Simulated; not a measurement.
Data sheet: KTaO3 (DFT)

KTaO$_{3}$:
```cif
data_KO3Ta
_chemical_formula_sum 'K1 Ta1 O3'
_space_group_name_H-M_alt 'P 1'
_space_group_IT_number 1
_cell_length_a 3.98413
_cell_length_b 3.98413
_cell_length_c 3.98413
_cell_angle_alpha 90.000
_cell_angle_beta 90.000
_cell_angle_gamma 90.000
loop_
_space_group_symop_operation_xyz
  'x, y, z'
loop_
_atom_site_label
_atom_site_type_symbol
_atom_site_fract_x
_atom_site_fract_y
_atom_site_fract_z
_atom_site_occupancy
K1 K 0.50000 0.50000 0.50000 1
Ta1 Ta 0.00000 0.00000 0.00000 1
O1 O 0.00000 0.50000 0.00000 1
O2 O 0.50000 0.00000 0.00000 1
O3 O 0.00000 0.00000 0.50000 1
```

Space group Pm-3m (No. 221), cubic perovskite; conventional cell a = b = c = 3.9841 Å, α = β = γ = 90.00°.

Method: PBEsol (plane waves, PAW). The cell and atoms are relaxed at this level. Other levels are named where they apply.

**Cell and energy**

```
Quantity                                                      Result
-----------------------------------------------------  -------------
Volume per atom                                             12.65 Å³
Density                                                   7.04 g/cm³
Formation energy from the elements (no fitted shifts)  -2.70 eV/atom
```

**Electronic structure**

```
Property                                                                                                                       Value
-------------------------------------------------------------------------  ---------------------------------------------------------
Band gap                                                                                                          2.15 eV (indirect)
Valence-band maximum                                                                                                            at R
Conduction-band minimum                                                                                                         at Γ
Smallest direct gap on the standard path                                                                                     2.77 eV
Electron effective mass, band 1 of 3 at the edge                            6.1 along [100], 0.58 along [110], 0.45 along [111] (mₑ)
Electron effective mass, band 2 of 3 at the edge                           0.26 along [100], 0.45 along [110], 0.36 along [111] (mₑ)
Electron effective mass, band 3 of 3 at the edge                           0.26 along [100], 0.26 along [110], 0.36 along [111] (mₑ)
Electron effective mass with spin–orbit coupling, band 1 of 2 at the edge  0.72 along [100], 0.50 along [110], 0.41 along [111] (mₑ)
Electron effective mass with spin–orbit coupling, band 2 of 2 at the edge  0.26 along [100], 0.30 along [110], 0.35 along [111] (mₑ)
HSE06 gap on the PBEsol cell                                                                                                 3.59 eV
Gap with spin–orbit coupling                                                                                                 2.01 eV
```

**Mechanics**

```
Quantity                                                                       Value
--------------------------------------------  --------------------------------------
Bulk modulus (Birch–Murnaghan fit)                                           203 GPa
Pressure derivative B′                                                           4.5
Elastic constants (relaxed ions, GPa)              C11 = 455, C12 = 78.2, C44 = 99.9
Mechanical stability                          stable (all eigenvalues of C positive)
Hill bulk and shear moduli                                           204 and 129 GPa
Young's modulus                                                              320 GPa
Poisson's ratio                                                                 0.24
Debye temperature from the elastic constants                                   607 K
```

**Dielectric response**

```
Property                                                        Result
----------------------------------------  ----------------------------
Electronic dielectric constant ε∞ (DFPT)                          5.44
Born charges (a third of the trace)       K +1.15, Ta +8.71, O -3.29 e
```

Measured values beside these (the calculation is for a static lattice, so differences also hold thermal and zero-point effects unless the basis says static lattice):

| quantity | measured | PBEsol | basis and source |
|---|---|---|---|
| gap (eV) | 3.64 | 2.15 (2.01 with spin–orbit coupling); HSE06 3.59 | indirect; temperature not stated; as given in Burak Himmetoglu, Anderson Janotti, Journal of Physics Condensed Matter (2016), arXiv:1601.06205 |
| B₀ (GPa) | 220 | 203 | temperature not stated; as given in S. Tinte, M. G. Stachiotti, C. O. Rodriguez et al., Physical review. B, Condensed matter (1998), arXiv:cond-mat/9809379 |
| ε∞ | 4.59 | 5.44 | room temperature; 300 K; as given in Yoshimasa Fujii, Tunetaro Sakudo, Journal of the Physical Society of Japan (1976), doi:10.1143/jpsj.41.888 |
| C11 (GPa) | 431 | 455 | temperature not stated; as given in arXiv:2111.11352 |
| C12 (GPa) | 103 | 78.2 | temperature not stated; as given in arXiv:2111.11352 |
| C44 (GPa) | 109 | 99.9 | temperature not stated; as given in arXiv:2111.11352 |

Symmetry was held in the PBEsol relaxation. The run is not spin-polarised. The references are the lowest solids computed at this level, not always the standard phases (solids in place of the gases). Scalar-relativistic: spin–orbit coupling is off unless named, which matters more the heavier the elements.

Potentials: the earlier of the program's two PAW sets. The files were generated under PBE; for other functionals the program regenerates the frozen cores, and for LDA and PBEsol the local potential too.
